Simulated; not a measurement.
# Polymorphs of Ba₂HN

These are results of an electronic-structure code, DFT PBE, scalar-relativistic, plane waves, PAW, not measurements. Settings: cutoff 420 eV, Γ-centred meshes no coarser than 0.19 Å⁻¹ for metals and 0.3 Å⁻¹ for insulators (2π included), Gaussian smearing.

These are static lattice energies at zero pressure. The comparison covers the computed candidates alone. No run is spin-polarised.

```
#                     started from         space group  atoms  V (Å³/atom)  ΔE (meV/atom)  gap on mesh (eV)
1                    database cell      R-3m (No. 166)      4         24.2              0              1.20
2             MAX phase (211) type  P6_3/mmc (No. 194)      8         24.5             14              1.06
3  sites of a reported ScCuS2 cell      P3m1 (No. 156)      4         26.1             43              1.16
4  sites of a reported NbSnS2 cell  P6_3/mmc (No. 194)      8         27.4            252              0.75
5   sites of a reported KAlO2 cell     Fd-3m (No. 227)      8         49.5            743              0.41
```

The lowest structure: Space group R-3m (No. 166), trigonal, a = 4.023 Å, c = 20.738 Å. Ba is coordinated by 3 N at 2.77 Å and 3 H at 3.03 Å; H has 6 Ba at 3.03 Å; N has 6 Ba at 2.77 Å. Its energy against the elements is -0.507 eV/atom. The zero of energy is the lowest elemental structures computed at the same level (H₂, N₂ as molecules); no fitted shifts are applied.

Space group R-3m:H (No. 166). a = 4.023 Å, b = 4.023 Å, c = 20.738 Å, α = 90.00°, β = 90.00°, γ = 120.00°
| atom | site | symmetry | x | y | z |
| --- | --- | --- | --- | --- | --- |
| Ba | 6c | 3m | 0.3333 | 0.6667 | 0.9058 |
| H | 3a | -3m | 0.0000 | 0.0000 | 0.0000 |
| N | 3b | -3m | 0.6667 | 0.3333 | 0.8333 |

The second: Space group P6_3/mmc (No. 194), hexagonal, a = 4.000 Å, c = 14.129 Å. Around Ba lie 3 N at 2.76 Å and 3 H at 3.07 Å; around H lie 6 Ba at 3.07 Å; N is coordinated by 6 Ba at 2.76 Å.

Timing: 12 of the runs behind this needed 3.5 s to 2.2 min of wall time each (median 50 s), on one thread of Arm Neoverse V2 (where recorded). For example: PBE relaxation (2 runs, 2 atoms), 9.1 to 25 s each; PBE cell relaxation (7 runs), 46 s to 2.2 min each. Launch command of the longest: `dft run input.yaml --threads 1 --pin off --max-ram 2560MiB --backend cpu --events-out ev --progress --plain --runs-dir out`. Each time covers all that its run computed. Some hosts were shared, so the times are rough. The program was a development build.
